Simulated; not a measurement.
# Al2H2+ (doublet): correlated methods under varied settings, part 2 of 2

Gaussian basis; the settings change from run to run. The steps go on from the part before.

## (9) CCSD on ROHF/6-31G

in.yaml reads:

```yaml
crystal:
  periodic: [false, false, false]
  atoms:
    - {symbol: Al, position_ang: [0.000000, 0.000000, -1.200958]}
    - {symbol: Al, position_ang: [0.000000, 0.000000, 1.344142]}
    - {symbol: H, position_ang: [0.000000, 1.418400, -1.916458]}
    - {symbol: H, position_ang: [0.000000, -1.418400, -1.916458]}
basis:
  gaussian: {orbitals: 6-31G}
total_charge: 1
magnetization: {spin_polarized: false, initial_magnetization: 1}
correlation: {method: ccsd, electrons: all}
scf: {lower_state_search: full}
```

Command:

```bash
$ dft run in.yaml --threads 1 --pin off --events-out ev --progress --plain --max-ram 2393MiB
```

Standard output:

```text
Functional definition: HF
  name "HF"
  cite "Fock, Z. Phys. 61, 126 (1930) doi:10.1007/BF01340294"
  parent pbe
  exchange = exact_x
  correlation = 0
340 factors; integrals over basis functions are off by at most 1.5e-4 eV
mean field evaluation 1: about -13187.1643 eV, gradient 7.6e0 eV
mean field evaluation 2: about -13187.1666 eV, gradient 7.6e0 eV
mean field evaluation 4: about -13188.0028 eV, gradient 9.8e-1 eV
mean field evaluation 8: about -13188.0524 eV, gradient 2.0e-3 eV
mean field evaluation 16: about -13188.0505 eV, gradient 1.4e-1 eV
mean field evaluation 32: about -13154.1833 eV, gradient 6.5e1 eV
mean field evaluation 64: about -13188.0524 eV, gradient 1.9e-6 eV
mean field evaluation 96: about -13188.0524 eV, gradient 4.6e-3 eV
mean field evaluation 128: about -13186.4920 eV, gradient 1.1e-3 eV
mean field -13188.05238422 eV, -484.6519859371 hartree, gradient 5.0e-6 eV, S^2 0.750000; 10 other end points of the search recorded, 0 dependent functions left out
mean field evaluation 160: about -13188.1245 eV, gradient 4.1e-1 eV
determinant -13188.05238422 eV, -484.6519859371 hartree, with singles and doubles -13190.32962360 eV, -484.7356729409 hartree
determinant -13186.49197758 eV, -484.5946420510 hartree, with singles and doubles -13188.93016655 eV, -484.6842438428 hartree
determinant -13186.03926524 eV, -484.5780051790 hartree, with singles and doubles -13188.34235563 eV, -484.6626421899 hartree
reference -13188.05238422 eV, -484.6519859371 hartree; 14, 13 occupied and 16, 17 virtual orbitals, 340 factors
second order -1.53342235 eV of doubles, -0.04069864 eV of singles
cycle   1  -2.27688962 eV  change    3.5e-4 eV  update   5.2e-4
cycle   2  -2.27675637 eV  change    1.3e-4 eV  update   3.1e-4
cycle   3  -2.27670441 eV  change    5.2e-5 eV  update   1.3e-4
cycle   4  -2.27673192 eV  change   -2.8e-5 eV  update   4.7e-5
cycle   5  -2.27677421 eV  change   -4.2e-5 eV  update   1.5e-5
cycle   6  -2.27679100 eV  change   -1.7e-5 eV  update   5.3e-6
Total energy: -13190.32917522 eV, -484.7356564630 hartree
```

Wall time 1.2 s (1 thread of Arm Neoverse V2, shared host).

From the report: correlation -2.2768 eV; T1 0.018; largest double amplitude 0.08.

## (10) CCSD(T)/6-31G

in.yaml: that of step 9 with these lines changed.

```diff
@@ -11,3 +11,6 @@
 magnetization: {spin_polarized: false, initial_magnetization: 1}
-correlation: {method: ccsd, electrons: all}
-scf: {lower_state_search: full}
+hamiltonian: {xc: {name: B3LYP}}
+correlation: {method: ccsd_t, electrons: outside_noble_gas}
+accuracy: high
+scf: {lower_state_search: off}
+output: {forces: true}
```

Same command.

Standard output:

```text
Functional definition: B3LYP
  name "B3LYP"
  cite "Stephens, Devlin, Chabalowski & Frisch, J. Phys. Chem. 98, 11623 (1994) doi:10.1021/j100096a001"
  cite "Becke, Phys. Rev. A 38, 3098 (1988) doi:10.1103/PhysRevA.38.3098"
  cite "Lee, Yang & Parr, Phys. Rev. B 37, 785 (1988) doi:10.1103/PhysRevB.37.785"
  cite "Vosko, Wilk & Nusair, Can. J. Phys. 58, 1200 (1980) doi:10.1139/p80-159"
  parameter a0 = 0.2
  parameter ax = 0.72
  parameter ac = 0.81
  exchange = (1 - a0 - ax)*slater_x + ax*b88_x + a0*exact_x
  correlation = (1 - ac)*vwn_rpa_c + ac*lyp_c
these checks for a lower state are left out or cut short: starts, cluster_reference, orbital_swaps, neighbouring_geometries, increment
658 factors; integrals over basis functions are off by at most 2.5e-9 eV
mean field evaluation 1: about -13215.7002 eV, gradient 1.3e1 eV
mean field evaluation 2: about -13215.7416 eV, gradient 1.3e1 eV
mean field evaluation 4: about -13217.1480 eV, gradient 1.2e0 eV
mean field evaluation 8: about -13217.1676 eV, gradient 1.8e-1 eV
mean field evaluation 16: about -13217.1681 eV, gradient 4.9e-5 eV
mean field -13217.16810093 eV, -485.7219687909 hartree, gradient 1.8e-8 eV, S^2 0.750000; 0 other end points of the search recorded, 0 dependent functions left out
10 core orbitals not correlated: weight in the atoms' cores, before any rotation towards them, 1.000 or more for the frozen orbitals, at most 0.000 for the correlated occupied ones
reference -13187.78090915 eV, -484.6420094121 hartree; 4, 3 occupied and 16, 17 virtual orbitals, 658 factors
second order -1.48636191 eV of doubles, -0.17115905 eV of singles
cycle   1  -2.07235209 eV  change   -4.2e-1 eV  update   6.6e-2
cycle   2  -2.28240433 eV  change   -2.1e-1 eV  update   2.7e-2
cycle   3  -2.29605301 eV  change   -1.4e-2 eV  update   8.5e-3
cycle   4  -2.30051975 eV  change   -4.5e-3 eV  update   4.2e-3
cycle   5  -2.30228245 eV  change   -1.8e-3 eV  update   1.6e-3
cycle   6  -2.30195616 eV  change    3.3e-4 eV  update   4.1e-4
cycle   7  -2.30205394 eV  change   -9.8e-5 eV  update   1.4e-4
cycle   8  -2.30210641 eV  change   -5.2e-5 eV  update   5.0e-5
cycle   9  -2.30209073 eV  change    1.6e-5 eV  update   1.9e-5
cycle  10  -2.30209167 eV  change   -9.4e-7 eV  update   7.6e-6
cycle  11  -2.30208982 eV  change    1.9e-6 eV  update   2.7e-6
cycle  12  -2.30209069 eV  change   -8.7e-7 eV  update   8.1e-7
cycle  13  -2.30209046 eV  change    2.3e-7 eV  update   2.9e-7
cycle  14  -2.30209034 eV  change    1.1e-7 eV  update   1.2e-7
cycle  15  -2.30209030 eV  change    3.9e-8 eV  update   5.3e-8
cycle  16  -2.30209029 eV  change    1.7e-8 eV  update   2.9e-8
cycle  17  -2.30209028 eV  change    7.5e-9 eV  update   1.9e-8
cycle  18  -2.30209021 eV  change    6.5e-8 eV  update   7.2e-8
cycle  19  -2.30209016 eV  change    5.0e-8 eV  update   2.9e-8
cycle  20  -2.30209016 eV  change    5.9e-9 eV  update   8.2e-9
cycle  21  -2.30209016 eV  change   5.2e-10 eV  update   3.2e-9
cycle  22  -2.30209016 eV  change   4.7e-10 eV  update   1.2e-9
cycle  23  -2.30209016 eV  change   5.4e-10 eV  update  4.7e-10
perturbative correction -0.03036896 eV, -0.0011160388 hartree
the calculation of the forces begins
Total energy: -13190.11336827 eV, -484.7277257038 hartree
Atom 0 at     0.000000     0.000000    -1.200958 Å, force    -0.000000    -0.000000    -1.840178 eV/Å
Atom 1 at     0.000000     0.000000     1.344142 Å, force    -0.000000     0.000000     1.736553 eV/Å
Atom 2 at     0.000000     1.418400    -1.916458 Å, force     0.000000     0.379305     0.051812 eV/Å
Atom 3 at     0.000000    -1.418400    -1.916458 Å, force    -0.000000    -0.379305     0.051812 eV/Å
Dipole moment:    -0.000000     0.000000     0.658328 e Å
Checks for a lower state left out: starts, cluster_reference, orbital_swaps, neighbouring_geometries, increment
```

Wall time 6.5 s (1 thread of Arm Neoverse V2, shared host).

From the report: correlation -2.3325 eV; T1 0.025; largest double amplitude 0.08. The orbitals are Kohn-Sham ones, so correlation energy and T1 don't compare with those on Hartree-Fock orbitals.

## (11) The runs in one table

Where basis and cores are those of an earlier FCI/6-31G run (-13190.2048 eV), and the state is the same kind, the miss against it is given.

```tsv
level	correlated	functions	energy (eV)	from FCI (meV)	time
NEVPT2(3,8)/cc-pVDZ	valence	46	-13192.2931		1.4 s
BCCD/6-31G (on PBE orbitals)	valence	30	-13190.0435	161.3	2.9 s
BCCD/6-31G (on B3LYP orbitals)	outside noble gas	30	-13190.0847	120.2	2.6 s
CASCI(5,4)/6-31G		30	-13188.0909	2113.9	0.15 s
NEVPT2(3,4)/6-31G* (beside a point charge)	outside noble gas	42	-13195.9675		0.87 s
CCSDT(Q) on ROHF/6-31G	outside noble gas	30	-13190.2042	0.6	2.9 s
BCCD/6-31G (beside a point charge, on PBE orbitals)	all	30	-13188.4564		5.5 s
CCSD on ROHF/6-31G	all	30	-13190.3292		1.2 s
CCSD(T)/6-31G (on B3LYP orbitals)	outside noble gas	30	-13190.1134	91.5	6.5 s
```

## (12) Results

What follows sums up all 2 parts.

| quantity | value |
| --- | --- |
| runs | 9 |
| quickest | CASCI(5,4)/6-31G, 0.15 s |
| slowest | CCSD(T)/6-31G (on B3LYP orbitals), 6.5 s |

**Reading.** Total energies in different bases, with other cores or another treatment of relativity can't be set against each other. CCSD(T)/6-31G (on B3LYP orbitals) took 44 times as long as CASCI(5,4)/6-31G; the jobs differ in more than the method. Among the correlated runs with a miss given, it spans +1 to +161 meV. Hartree-Fock, CASSCF and CASCI lack dynamic correlation by design. Cores frozen from Kohn-Sham orbitals shift the total energy.
